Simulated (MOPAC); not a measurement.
# [NH4]+ (ammonium): PM6-ORG

Aim: the adiabatic ionisation energy of [NH4]+ (ammonium) at PM6-ORG, from 2 runs. 

Program for the calculation: MOPAC 23.2.5.

6 further runs of the same task are left out: 6 set aside as unsound or not needed.

**Experimental background.**

The rotational data for the gas-phase ion belong to the deuterated isotopologue $\mathrm{NH_3D^+}$, a prolate symmetric top. Its ground-state constant is $B_0 = 131412.1315 \pm 0.013$ MHz ($1\sigma$), from millimetre-wave action spectroscopy of ions in a 4 K trap, fitted together with earlier ro-vibrational data [2]. The $J_K = 1_0$–$0_0$ frequency, equal to $2B_0 - 4D_J$, is $262817 \pm 6$ MHz ($3\sigma$), derived from infrared laser spectra, in a discharge, of the isotopologue's $\nu_4$ band, which is an N–H stretch and not the bend that carries this label in $\mathrm{NH_4^+}$ [1]. Zero-point motion places $B_0$ slightly below the equilibrium constant.

The vibrational values come from infrared spectra of ions in ices. The $\nu_4$ bend lies near 1450 cm$^{-1}$ in unphotolysed HNCO/NH$_3$ ice warmed to 120 K [4], near 1475 cm$^{-1}$ in photolysed H$_2$O/CO$_2$/NH$_3$/O$_2$ ices at 160 K [4], and near 1490 cm$^{-1}$ in ion-irradiated H$_2$O:NH$_3$:CO ice at 13 K [3]. Differences in matrix, counterion and temperature may explain the spread. A broad feature at 3000 cm$^{-1}$ in the HNCO/NH$_3$ ice is assigned to $\nu_1$, following earlier literature, and blends with overtones and combinations [4]. That stretch is infrared-inactive in the free tetrahedral ion, so the feature is a doubtful measure of its frequency.

Sources

[1] "Improved determination of the 1(0)-0(0) rotational frequency of NH3D+ from the high resolution spectrum of the v4 infrared band" (2013, arXiv:1306.3792)
[2] "Laboratory rotational ground state transitions of NH$_3$D$^+$ and CF$^+$" (2016, arXiv:1607.02369)
[3] "Radiolysis of ammonia-containing ices by energetic, heavy and highly charged ions inside dense astrophysical environments" (2009, arXiv:0910.3595)
[4] "Origin of the 6.85 micron band near young stellar objects: The ammonium ion (NH4+) revisited" (2002, arXiv:astro-ph/0212230)

This is context; the session makes no direct comparison.

## 1. The system as given

The species is [NH4]+ (5 atoms), meant as a singlet with charge +1. SMILES: `[NH4+]`. All atoms were displaced at random from a relaxed shape. The run starts from this shape.

Bond lengths: N1–H2 1.038 Å, N1–H3 1.009 Å, N1–H4 1.028 Å, N1–H5 1.002 Å. Angles: H2–N1–H3 109.2°, H2–N1–H4 108.9°, H2–N1–H5 109.6°, H3–N1–H4 109.5°, H3–N1–H5 109.7°, H4–N1–H5 109.9°.

## 2. A structure relaxation at PM6-ORG

Input file run.mop:

```
PM6-ORG EF BONDS CYCLES=300 GRADIENTS DISP CHARGE=1 GNORM=0.05 THREADS=1 AUX(PRECISION=6)
optimise of H4N

N 0.000834 1 0.010352 1 -0.002840 1
H 0.460576 1 -0.451338 1 0.805683 1
H -0.953769 1 0.230814 1 0.239787 1
H 0.011416 1 -0.634099 1 -0.803621 1
H 0.493429 1 0.851198 1 -0.235023 1
```

Run with:

```sh
mopac run.mop
```

run.out (excerpt; [...] marks lines left out):

```text
MOPAC v23.2.5
PM6-ORG CALCULATION RESULTS
[...]
 *  GNORM      - EXIT WHEN GRADIENT NORM DROPS BELOW 0.050
[...]
           Empirical Formula: H4 N  =     5 atoms
      MOLECULAR POINT GROUP   :   Cs
[...]
 CYCLE:     1 TIME:   0.008 TIME LEFT:  2.00D  GRAD.:   102.863 HEAT:  141.3079
[...]
 CYCLE:    10 TIME:   0.000 TIME LEFT:  2.00D  GRAD.:     0.028 HEAT:  135.3934
[...]
     SCF FIELD WAS ACHIEVED
[...]
                              SUM =        135.39336 KCAL/MOL = FINAL HEAT OF FORMATION
          TOTAL ENERGY            =       -231.66896 EV
          ELECTRONIC ENERGY       =       -485.24498 EV
          CORE-CORE REPULSION     =        253.57603 EV
          COSMO AREA              =         48.18 SQUARE ANGSTROMS
          COSMO VOLUME            =         30.34 CUBIC ANGSTROMS
          GRADIENT NORM           =          0.02808          =       0.01256 PER ATOM
          IONIZATION POTENTIAL    =         24.298425 EV
          HOMO LUMO ENERGIES (EV) =        -24.298 -4.217
          NO. OF FILLED LEVELS    =          4
          MOLECULAR WEIGHT        =         18.0383         POINT GROUP:  Td
[...]
                             CARTESIAN COORDINATES
   1    N        0.001905958     0.004559308    -0.000481727
   2    H        0.431620854    -0.420397730     0.752561689
   3    H       -0.911156492     0.219058548     0.228883190
   4    H        0.011216615    -0.595320289    -0.757000065
   5    H        0.475974918     0.814828795    -0.226410118
           Empirical Formula: H4 N  =     5 atoms
      MOLECULAR POINT GROUP   :   Td
[...]
              NET ATOMIC CHARGES AND DIPOLE CONTRIBUTIONS
  ATOM NO.   TYPE          CHARGE      No. of ELECS.   s-Pop       p-Pop
    1          N           0.359460        4.6405     1.35170     3.28884
    2          H           0.160137        0.8399     0.83986
    3          H           0.160141        0.8399     0.83986
    4          H           0.160119        0.8399     0.83988
    5          H           0.160143        0.8399     0.83986
 DIPOLE           X         Y         Z       TOTAL
 POINT-CHG.     0.000     0.000     0.000     0.000
 HYBRID         0.000    -0.000    -0.000     0.000
 SUM            0.000    -0.000     0.000     0.000
[...]
 * JOB ENDED NORMALLY *
[...]
```

Wall time 0.06 s (1 thread of AMD EPYC 9R45 (Zen 5), shared host).

The path in brief:

| step | energy from the first frame kept (eV) | largest force (eV/Å) |
| --- | --- | --- |
| 0 | 0.0000 | 2.6437 |
| 1 | -0.0199 | 3.5758 |
| 2 | -0.2363 | 1.1029 |
| 3 | -0.2426 | 0.9154 |
| 4 | -0.2556 | 0.2650 |
| 5 | -0.2563 | 0.0774 |
| 6 | -0.2564 | 0.0561 |
| 7 | -0.2565 | 0.0122 |
| 8 | -0.2565 | 0.0029 |
| 9 | -0.2565 | 0.0007 |

After the run. Bond lengths: N1–H2 0.966 Å, N1–H3 0.966 Å, N1–H4 0.966 Å, N1–H5 0.966 Å. Angles: H2–N1–H3 109.5°, H2–N1–H4 109.5°, H2–N1–H5 109.5°, H3–N1–H4 109.5°, H3–N1–H5 109.5°, H4–N1–H5 109.5°.

## 3. Doublet [NH4]2+: a geometry optimisation at PM6-ORG

Input file input.mop:

```
GNORM=0.05 UHF DOUBLET DISP CHARGE=2 CYCLES=300 PM6-ORG AUX(PRECISION=6) THREADS=1
optimise of H4N

N      0.001906 +1     0.004559 +1    -0.000482 +1
H      0.431621 +1    -0.420398 +1     0.752562 +1
H     -0.911156 +1     0.219059 +1     0.228883 +1
H      0.011217 +1    -0.595320 +1    -0.757000 +1
H      0.475975 +1     0.814829 +1    -0.226410 +1
```

Run with:

```sh
mopac input.mop
```

input.out (excerpt; [...] marks lines left out):

```text
MOPAC v23.2.5
PM6-ORG CALCULATION RESULTS
[...]
 *  GNORM      - EXIT WHEN GRADIENT NORM DROPS BELOW 0.050
[...]
           Empirical Formula: H4 N  =     5 atoms
      MOLECULAR POINT GROUP   :   Td
[...]
 CYCLE:     1 TIME:   0.008 TIME LEFT:  2.00D  GRAD.:   319.341 HEAT:  694.0558
[...]
 CYCLE:    22 TIME:   0.000 TIME LEFT:  2.00D  GRAD.:     0.044 HEAT:  646.0642
[...]
     SCF FIELD WAS ACHIEVED
[...]
                              SUM =        646.06418 KCAL/MOL = FINAL HEAT OF FORMATION
          TOTAL ENERGY            =       -209.06484 EV
          ELECTRONIC ENERGY       =       -444.94990 EV
          CORE-CORE REPULSION     =        235.88506 EV
          COSMO AREA              =         53.25 SQUARE ANGSTROMS
          COSMO VOLUME            =         34.19 CUBIC ANGSTROMS
          GRADIENT NORM           =          0.04419          =       0.01976 PER ATOM
          IONIZATION POTENTIAL    =         28.457511 EV
          ALPHA SOMO LUMO (EV)    =        -28.458-16.812
          BETA  SOMO LUMO (EV)    =        -32.798-18.338
          NO. OF ALPHA ELECTRONS  =          4
          NO. OF BETA  ELECTRONS  =          3
          MOLECULAR WEIGHT        =         18.0383         POINT GROUP:  Cs
[...]
                             CARTESIAN COORDINATES
   1    N       -0.019689003     0.089030971     0.161031321
   2    H        0.440710905    -0.431504726     0.805261304
   3    H       -0.949797171     0.231056637     0.273774471
   4    H        0.124999908    -0.715494712    -1.217949225
   5    H        0.472246432     0.619213411    -0.465150038
           Empirical Formula: H4 N  =     5 atoms
      MOLECULAR POINT GROUP   :   Cs
[...]
              NET ATOMIC CHARGES AND DIPOLE CONTRIBUTIONS
  ATOM NO.   TYPE          CHARGE      No. of ELECS.   s-Pop       p-Pop
    1          N           0.803762        4.1962     1.41287     2.78337
    2          H           0.228016        0.7720     0.77198
    3          H           0.228054        0.7719     0.77195
    4          H           0.525858        0.4741     0.47414
    5          H           0.214310        0.7857     0.78569
 DIPOLE           X         Y         Z       TOTAL
 POINT-CHG.     0.268    -1.550    -2.629     3.063
 HYBRID         0.032     0.000    -0.083     0.089
 SUM            0.300    -1.550    -2.712     3.138
[...]
                    (S**2)  =    0.755604
[...]
 * JOB ENDED NORMALLY *
[...]
```

It took 0.08 s on 1 thread of AMD EPYC 9R45 (Zen 5), shared host.

Step by step:

| step | energy from the first frame kept (eV) | largest force (eV/Å) |
| --- | --- | --- |
| 0 | 0.0000 | 11.6917 |
| 1 | -1.5304 | 4.3871 |
| 2 | -1.7446 | 3.6766 |
| 3 | -1.8065 | 2.9313 |
| 4 | -1.9425 | 0.4996 |
| 5 | -1.9784 | 0.6274 |
| 6 | -1.9864 | 1.0702 |
| 7 | -2.0318 | 0.2979 |
| 8 | -2.0393 | 0.1050 |
| 9 | -2.0407 | 0.1013 |
| 10 | -2.0438 | 0.2025 |
| 11 | -2.0544 | 0.6507 |
| 12 | -2.0617 | 0.6299 |
| 13 | -2.0723 | 0.4864 |
| 14 | -2.0791 | 0.0947 |
| 15 | -2.0798 | 0.0601 |
| 16 | -2.0802 | 0.0417 |
| 17 | -2.0807 | 0.0576 |
| 18 | -2.0810 | 0.0401 |
| 19 | -2.0811 | 0.0100 |
| 20 | -2.0811 | 0.0030 |
| 21 | -2.0811 | 0.0013 |

After the run. Bond lengths: N1–H2 0.948 Å, N1–H3 0.948 Å, N1–H5 0.957 Å. Angles: H2–N1–H3 118.6°, H2–N1–H5 120.0°, H3–N1–H5 120.0°.

## 4. Results

At PM6-ORG:

| quantity | value |
| --- | --- |
| run 1, PM6-ORG: total energy at the end | -8.51368 Eh |
| run 1, PM6-ORG: HOMO energy | -24.30 eV |
| run 1, PM6-ORG: LUMO energy | -4.22 eV |
| run 1, PM6-ORG: HOMO–LUMO gap | 20.08 eV |
| run 1, PM6-ORG: dispersion energy | -37.69 kJ/mol |
| run 1, PM6-ORG: heat of formation | 135.4 kcal/mol |
| doublet [NH4]2+: total energy at the end | -7.68299 Eh |
| doublet [NH4]2+: HOMO energy (over α and β) | -28.46 eV |
| doublet [NH4]2+: dispersion energy | -42.05 kJ/mol |
| doublet [NH4]2+: heat of formation | 646.1 kcal/mol |
| doublet [NH4]2+: ⟨S²⟩ | 0.756 |
| adiabatic ionisation energy (to the doublet dication, no zero-point term) | 22.145 eV |

In words: The adiabatic ionisation energy (to the doublet dication, no zero-point term) is 22.14 eV (2137 kJ/mol). The second species lost a bond as it relaxed, so this leads to another structure. The optimisation (run 1, PM6-ORG) took 9 steps and changed the energy by -0.256 eV. The optimisation (doublet [NH4]2+) took 21 steps and changed the energy by -2.081 eV. Bonds broke or formed on the way.
